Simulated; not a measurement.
## Band gap of SnS (Pnma, No. 62) at several levels of theory

The reference, 1.08 eV (measured, temperature not stated, not corrected to a static lattice, compiled measured gap; kind and temperature not stated; as tabulated in Kothakonda et al. (2022), arXiv:2208.02841), is given for orientation; no pair of rows here isolates the effect of spin–orbit coupling.

| level (code) | value (eV) | cell (Å³/atom) |
|---|---|---|
| BLYP | 1.64 | 32.43 |
| PBEsol+SOC | 0.63 | 23.40 |
| revPBE | 1.20 | 27.43 |
| RPBE | 1.39 | 28.94 |
| PBE-D3(BJ) | 0.65 | 23.75 |
| PBEsol-D3(BJ) | 0.30 | 22.16 |
| rVV10 | 0.96 | 25.89 |

Computed values are for a static lattice. Levels without +SOC have no spin–orbit coupling; where heavier elements are present it shifts gaps, mostly down, and can invert bands.  BLYP, revPBE, RPBE, rVV10: for a layered or molecular solid the relaxed cell lies over 5 % above the published volume, where the minimum can be shallow. BLYP, PBEsol+SOC, revPBE, RPBE: the cell comes from a level without a dispersion term, which matters for the spacing of layers, chains or molecules. BLYP, PBEsol+SOC, revPBE, RPBE, PBE-D3(BJ), PBEsol-D3(BJ), rVV10: the relaxation could not lower the start's symmetry, so the cell can be a saddle point above a distorted one. Each level is taken at its own relaxed cell. The program's density-functional and Hartree–Fock values are scalar-relativistic unless marked +SOC, with PAW data made under PBE.

The program is an electronic-structure code.
